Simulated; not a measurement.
LaCoO₃:
```yaml
crystal:
  lattice:
    - [2.70151, 1.55972, 4.30972]
    - [-2.70151, 1.55972, 4.30972]
    - [0.00000, -3.11944, 4.30972]
  atoms:
    - { symbol: La, position: [0.25000, 0.25000, 0.25000] }
    - { symbol: La, position: [0.75000, 0.75000, 0.75000] }
    - { symbol: O, position: [0.19744, 0.30256, 0.75000], spin: 0.1 }
    - { symbol: O, position: [0.75000, 0.19744, 0.30256], spin: 0.1 }
    - { symbol: O, position: [0.30256, 0.75000, 0.19744], spin: 0.1 }
    - { symbol: O, position: [0.80256, 0.69744, 0.25000], spin: 0.1 }
    - { symbol: O, position: [0.25000, 0.80256, 0.69744], spin: 0.1 }
    - { symbol: O, position: [0.69744, 0.25000, 0.80256], spin: 0.1 }
    - { symbol: Co, position: [0.00000, 0.00000, 0.00000], spin: 1.0 }
    - { symbol: Co, position: [0.50000, 0.50000, 0.50000], spin: 1.0 }
```

Relaxed with PBEsol. Special points in fractions of this cell's reciprocal vectors: Γ (0.000, 0.000, 0.000); T (0.500, 0.500, 0.500); H2 (0.746, 0.254, 0.500); H0 (0.500, -0.254, 0.254); L (0.500, 0.000, 0.000); S0 (0.377, -0.377, 0.000); S2 (0.623, 0.000, 0.377); F (0.500, 0.000, 0.500).

Problem. List the band energies nearest the Fermi level at these points for the unnamed program at the PBEsol level (PAW).

Solution. In eV from the Fermi level; about four levels below and three above (degenerate sets whole), none deeper than 8.9 eV; points with the same levels are listed once.

```
k                             below                above
----  -----------------------------  -------------------
Γ ↑   -1.16 -1.16 -0.49 -0.30 -0.30  2.63 2.63 2.85 2.85
T ↑         -1.00 -1.00 -1.00 -1.00  0.87 0.87 0.87 0.87
H2 ↑        -0.85 -0.85 -0.35 -0.35  1.68 1.68 3.43 3.43
L ↑         -1.21 -1.21 -0.92 -0.92  0.90 0.90 1.02 1.02
S0 ↑        -0.91 -0.70 -0.35 -0.25       1.19 2.11 3.41
F ↑         -0.85 -0.69 -0.67 -0.19  0.87 2.60 3.39 3.40
Γ ↓   -1.35 -1.35 -1.25 -0.24 -0.24       0.42 0.67 0.67
T ↓         -0.23 -0.23 -0.23 -0.23  1.71 1.71 1.71 1.71
H2 ↓        -0.53 -0.53 -0.27 -0.27  0.02 0.02 0.76 0.76
L ↓         -0.33 -0.33 -0.13 -0.13  1.75 1.75 1.84 1.84
S0 ↓        -0.33 -0.27 -0.20 -0.05       0.10 0.73 0.85
F ↓         -1.36 -0.50 -0.30 -0.09       0.05 0.11 0.45
```

Space group R-3c. The workflow started from an entry of the Crystallography Open Database (COD), which files this formula under 3 space groups. Whether it is the stable phase at ambient conditions was not checked. The PBEsol relaxation kept the symmetry of its start; its stability against distortions is not shown here. The final state is ferromagnetic, chosen from 5 collinear starts compared on coarse meshes (ties went to the first, and starts can fall back to one state), not a proven ground state. The other four starts lost their moments and ended slightly higher in energy. Real LaCoO₃ is a non-magnetic, low-spin insulator at low temperature, so the ferromagnetic metal and its spin-split levels are a miss of this level. No Hubbard U is applied. The measured gap is 0.30 eV (temperature not stated; sources disagree; as given in Jiangang He, Cesare Franchini, Physical Review B (2012), arXiv:1209.0486), which this level misses. Spin–orbit coupling is left out wherever it is not named.

Potentials: the later of the program's two PAW sets.
